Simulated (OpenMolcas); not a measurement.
# PBE50/cc-pVQZ run of BH (SMILES [BH])

Wanted: a geometry optimisation of BH. 

Program for the calculation: OpenMolcas 26.06.

## 1. The structure to begin with

The species is BH (2 atoms), meant as a singlet with charge 0. As SMILES, `[BH]`. Geometry: the measured bond length. The run starts from this shape.

Bond lengths: B1–H2 1.232 Å.

## 2. A geometry optimisation at PBE50/cc-pVQZ

job.input reads:

```
&gateway
baslib=$CurrDir
coord
2
bohr
B      0.00000000     0.00000000     0.00000000
H      0.00000000     0.00000000     2.32889848
basis=cc-pVQZ
group=NoSym
>>> EXPORT MOLCAS_MAXITER=40
>>> Do While
&seward
&scf
ksdft=HYB_GGA_XC_PBE50
prorbitals=0
&slapaf
>>> EndDo
```

The basis set cc-pVQZ is read from a file made from the Basis Set Exchange's data (not shown).

On the command line:

```sh
export MOLCAS_MEM=1860
pymolcas job.input > job.log
```

Q: Predict the results. Wanted: total energy at the end; dipole moment; HOMO energy; LUMO energy; HOMO–LUMO gap; bond length.

Answer, from the run:

At PBE50/cc-pVQZ:

| quantity | value |
| --- | --- |
| total energy at the end | -25.25801 Eh |
| dipole moment | 1.64 D |
| HOMO energy | -7.84 eV |
| LUMO energy | -1.27 eV |
| HOMO–LUMO gap | 6.57 eV |
| bond length | 1.230 Å |

What this shows: At the final geometry: Bond lengths: B1–H2 1.230 Å. The optimisation took 2 steps and changed the energy by -0.000 eV. The measured bond length is 1.232 Å (Huber and Herzberg, Constants of Diatomic Molecules); the computed value is 0.002 Å (0.2 %) too low.

**Sources of the measured values.**

From Huber and Herzberg, Constants of Diatomic Molecules, for the gas: bond length 1.2324 Å.

Time and hardware: the OpenMolcas run behind this (2 atoms in its input) took 15 s of wall time on one thread of Arm Neoverse V1. The host was shared with other jobs.
